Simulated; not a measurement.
Q: AlN (zinc blende, F-43m) is relaxed with PBE (plane waves, PAW). What lattice parameters of the conventional cell result?

A: a = 4.403 Å.

Q: Is it a metal or does it have a gap at this level?

A: A gap of 3.31 eV, indirect.

Measured, for comparison: gap (eV) 5.34 [temperature not stated; as given in Daiki Deguchi, Kazunori Sato, Hiori Kino et al., Japanese Journal of Applied Physics (2016), arXiv:1512.06930] against 3.31. The calculation is for a static lattice.

Symmetry was held in the PBE relaxation; phonons on a q-mesh show no instability.

Potentials: the later of the program's two PAW sets.
